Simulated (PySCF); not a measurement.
# revPBE/def2-TZVPPD run of HCl (hydrogen chloride)

What is the vertical ionisation energy of HCl (hydrogen chloride) at revPBE/def2-TZVPPD? 

Program for the calculation: PySCF 2.14.0.

4 further runs of the same task are left out: 4 set aside as unsound or not needed. Runs told in other sessions of the task aren't counted.

**Measured values to compare with.**

NIST CCCBDB; in doubt, as an older value, an estimate or one at odds with other calculations quotes, for the gas: dipole moment 1.08 D.

The results are compared with them further down.

## 1. Starting point

The species is HCl (2 atoms), meant as a singlet with charge 0. SMILES: `Cl`. The coordinates come from a PBE0-D4/def2-TZVP relaxation.

Bond lengths: Cl1–H2 1.279 Å.

## 2. The energy at revPBE/def2-TZVPPD

run.py

```python
# Cl
from pyscf import gto, dft

mol = gto.M(
    atom='''
Cl     1.031790    -0.337316     0.530635
H     -1.031790     0.337316    -0.530635
''',
    max_memory=1860,
    unit='bohr',
    verbose=4,
    spin=0,
    basis='def2-tzvppd',
)

ks = dft.RKS(mol)
ks.xc = 'revpbe'
ks.grids.level = 5
ks.conv_tol = 1e-10
ks.kernel()
if not ks.converged:
    ks = ks.newton().run(ks.mo_coeff, ks.mo_occ)

etot = ks.e_tot
print(f'total energy: {etot:.8f} hartree')
```

Started as:

```sh
OMP_NUM_THREADS=1 python run.py
```

What it wrote:

```text
PySCF version 2.14.0

[INPUT] num. atoms = 2
[INPUT] num. electrons = 18
[INPUT] charge = 0
[INPUT] spin (= nelec alpha-beta = 2S) = 0
[INPUT] symmetry False subgroup None
[INPUT] Mole.unit = bohr
[INPUT] Symbol           X                Y                Z      unit          X                Y                Z       unit  Magmom
[INPUT]  1 Cl     0.545999754455  -0.178499940079   0.280799949317 AA    1.031790000000  -0.337316000000   0.530635000000 Bohr   0.0
[INPUT]  2 H     -0.545999754455   0.178499940079  -0.280799949317 AA   -1.031790000000   0.337316000000  -0.530635000000 Bohr   0.0

nuclear repulsion = 7.03477968896766
number of shells = 24
number of NR pGTOs = 91
number of NR cGTOs = 68
basis = def2-tzvppd
ecp = {}

******** <class 'pyscf.dft.rks.RKS'> ********
method = RKS
initial guess = minao
damping factor = 0
level_shift factor = 0
DIIS = <class 'pyscf.scf.diis.CDIIS'>
diis_start_cycle = 1
diis_space = 8
diis_damp = 0
SCF conv_tol = 1e-10
SCF conv_tol_grad = None
SCF max_cycles = 50
direct_scf = True
direct_scf_tol = 1e-13
XC library pyscf.dft.libxc version 7.0.0
    S. Lehtola, C. Steigemann, M. J.T. Oliveira, and M. A.L. Marques.,  SoftwareX 7, 1–5 (2018)
XC functionals = revpbe
    Y. Zhang and W. Yang.,  Phys. Rev. Lett. 80, 890 (1998)
    J. P. Perdew, K. Burke, and M. Ernzerhof.,  Phys. Rev. Lett. 77, 3865 (1996)
    J. P. Perdew, K. Burke, and M. Ernzerhof.,  Phys. Rev. Lett. 78, 1396 (1997)
radial grids:
    Treutler-Ahlrichs [JCP 102, 346 (1995); DOI:10.1063/1.469408] (M4) radial grids

becke partition: Becke, JCP 88, 2547 (1988); DOI:10.1063/1.454033
pruning grids: <function nwchem_prune>
grids dens level: 5
symmetrized grids: False
atomic radii adjust function: <function treutler_atomic_radii_adjust>
small_rho_cutoff = 0
Set gradient conv threshold to 1e-05
Initial guess from minao.
tot grids = 66592
init E= -460.703448673891
  HOMO = -0.339319541469007  LUMO = -0.0396591511313531  gap/eV = 8.15417
cycle= 1 E= -460.726825391729  delta_E= -0.0234  |g|= 0.188  |ddm|= 0.743
  HOMO = -0.253225001381065  LUMO = -0.0287904123235876  gap/eV = 6.10718
cycle= 2 E= -460.720558994102  delta_E= 0.00627  |g|= 0.254  |ddm|= 0.371
  HOMO = -0.291791302574859  LUMO = -0.0350490557567014  gap/eV = 6.98631
cycle= 3 E= -460.73751109429  delta_E= -0.017  |g|= 0.0273  |ddm|= 0.201
  HOMO = -0.294909940582291  LUMO = -0.0363703803140858  gap/eV = 7.03522
cycle= 4 E= -460.737593412769  delta_E= -8.23e-05  |g|= 0.0122  |ddm|= 0.0191
  HOMO = -0.294116248917107  LUMO = -0.0355959653782101  gap/eV = 7.03470
cycle= 5 E= -460.737623882991  delta_E= -3.05e-05  |g|= 0.00149  |ddm|= 0.00737
  HOMO = -0.294193925629375  LUMO = -0.0357146998202893  gap/eV = 7.03358
cycle= 6 E= -460.737624455438  delta_E= -5.72e-07  |g|= 8e-05  |ddm|= 0.001
  HOMO = -0.294184474712119  LUMO = -0.0357036919325893  gap/eV = 7.03362
cycle= 7 E= -460.737624457684  delta_E= -2.25e-09  |g|= 6.03e-06  |ddm|= 7.33e-05
  HOMO = -0.294185863151758  LUMO = -0.0357050900917955  gap/eV = 7.03362
cycle= 8 E= -460.737624457696  delta_E= -1.24e-11  |g|= 5.4e-07  |ddm|= 7.07e-06
  HOMO = -0.294185707904554  LUMO = -0.0357049344594493  gap/eV = 7.03362
Extra cycle  E= -460.737624457696  delta_E= -2.27e-13  |g|= 4.39e-07  |ddm|= 8.45e-07
converged SCF energy = -460.737624457696
total energy: -460.73762446 hartree
```

It took 2.8 s on 1 thread of Arm Neoverse V1, shared host; peak memory 0.31 GiB.

## 3. The doublet cation, same level

job.py

```python
from pyscf import gto, dft

molecule = gto.M(
    atom='''
Cl     1.031790    -0.337316     0.530635
H     -1.031790     0.337316    -0.530635
''',
    max_memory=1860,
    unit='bohr',
    basis='def2-tzvppd',
    charge=1,
    spin=1,
    verbose=4,
)

calc0 = dft.UKS(molecule, xc='revpbe')
calc0.grids.level = 5
calc0.conv_tol = 1e-10
calc0.kernel()
if not calc0.converged:
    calc0 = calc0.newton().run(calc0.mo_coeff, calc0.mo_occ)

energy = calc0.e_tot
print(f'total energy: {energy:.8f} hartree')
```

Started as:

```sh
OMP_NUM_THREADS=1 python job.py
```

What it wrote:

```text
PySCF version 2.14.0

[INPUT] num. atoms = 2
[INPUT] num. electrons = 17
[INPUT] charge = 1
[INPUT] spin (= nelec alpha-beta = 2S) = 1
[INPUT] symmetry False subgroup None
[INPUT] Mole.unit = bohr
[INPUT] Symbol           X                Y                Z      unit          X                Y                Z       unit  Magmom
[INPUT]  1 Cl     0.545999754455  -0.178499940079   0.280799949317 AA    1.031790000000  -0.337316000000   0.530635000000 Bohr   0.0
[INPUT]  2 H     -0.545999754455   0.178499940079  -0.280799949317 AA   -1.031790000000   0.337316000000  -0.530635000000 Bohr   0.0

nuclear repulsion = 7.03477968896766
number of shells = 24
number of NR pGTOs = 91
number of NR cGTOs = 68
basis = def2-tzvppd
ecp = {}

******** <class 'pyscf.dft.uks.UKS'> ********
method = UKS
initial guess = minao
damping factor = 0
level_shift factor = 0
DIIS = <class 'pyscf.scf.diis.CDIIS'>
diis_start_cycle = 1
diis_space = 8
diis_damp = 0
SCF conv_tol = 1e-10
SCF conv_tol_grad = None
SCF max_cycles = 50
direct_scf = True
direct_scf_tol = 1e-13
number electrons alpha = 9  beta = 8
XC library pyscf.dft.libxc version 7.0.0
    S. Lehtola, C. Steigemann, M. J.T. Oliveira, and M. A.L. Marques.,  SoftwareX 7, 1–5 (2018)
XC functionals = revpbe
    Y. Zhang and W. Yang.,  Phys. Rev. Lett. 80, 890 (1998)
    J. P. Perdew, K. Burke, and M. Ernzerhof.,  Phys. Rev. Lett. 77, 3865 (1996)
    J. P. Perdew, K. Burke, and M. Ernzerhof.,  Phys. Rev. Lett. 78, 1396 (1997)
radial grids:
    Treutler-Ahlrichs [JCP 102, 346 (1995); DOI:10.1063/1.469408] (M4) radial grids

becke partition: Becke, JCP 88, 2547 (1988); DOI:10.1063/1.454033
pruning grids: <function nwchem_prune>
grids dens level: 5
symmetrized grids: False
atomic radii adjust function: <function treutler_atomic_radii_adjust>
small_rho_cutoff = 0
Set gradient conv threshold to 1e-05
tot grids = 66592
init E= -460.703448673891
[... the frontier-level lines of each cycle are left out ...]


cycle= 1 E= -460.247852408329  delta_E= 0.456  |g|= 0.21  |ddm|= 0.692
cycle= 2 E= -460.263696400423  delta_E= -0.0158  |g|= 0.162  |ddm|= 0.342
cycle= 3 E= -460.271997689764  delta_E= -0.0083  |g|= 0.0134  |ddm|= 0.141
cycle= 4 E= -460.27205894929  delta_E= -6.13e-05  |g|= 0.00736  |ddm|= 0.0162
cycle= 5 E= -460.272085757849  delta_E= -2.68e-05  |g|= 0.00356  |ddm|= 0.0071
cycle= 6 E= -460.272091158207  delta_E= -5.4e-06  |g|= 0.00026  |ddm|= 0.00204
cycle= 7 E= -460.272091202877  delta_E= -4.47e-08  |g|= 5.04e-05  |ddm|= 0.000285
cycle= 8 E= -460.272091204462  delta_E= -1.58e-09  |g|= 6.27e-06  |ddm|= 5.48e-05
cycle= 9 E= -460.272091204493  delta_E= -3.13e-11  |g|= 9.64e-07  |ddm|= 8.04e-06
Extra cycle  E= -460.272091204494  delta_E= -9.66e-13  |g|= 8.47e-07  |ddm|= 1.68e-06
converged SCF energy = -460.272091204494  <S^2> = 0.75382211  2S+1 = 2.0038185
total energy: -460.27209120 hartree
```

It took 4.8 s on 1 thread of Arm Neoverse V1, shared host; peak memory 0.32 GiB.

## 4. Outcome

At revPBE/def2-TZVPPD:

```
                                          quantity          value
                         singlet HCl: total energy  -460.73762 Eh
                        singlet HCl: dipole moment         1.07 D
                          singlet HCl: HOMO energy       -8.01 eV
                          singlet HCl: LUMO energy       -0.97 eV
                        singlet HCl: HOMO–LUMO gap        7.03 eV
                      doublet cation: total energy  -460.27209 Eh
doublet cation: HOMO energy (highest over α and β)      -17.84 eV
 doublet cation: LUMO energy (lowest over α and β)      -17.27 eV
                              doublet cation: ⟨S²⟩          0.754
vertical ionisation energy (to the doublet cation)      12.668 eV
```

What this shows: Removing an electron at fixed nuclei costs 12.67 eV (292 kcal/mol). −ε(HOMO) before ionisation, 8.01 eV, is 4.66 eV below this ionisation energy. At revPBE/def2-TZVPPD: Experiment gives 1.08 D for the dipole moment (NIST CCCBDB; in doubt, as an older value, an estimate or one at odds with other calculations), so the computed value is 0.01 D (1.2 %) too low.
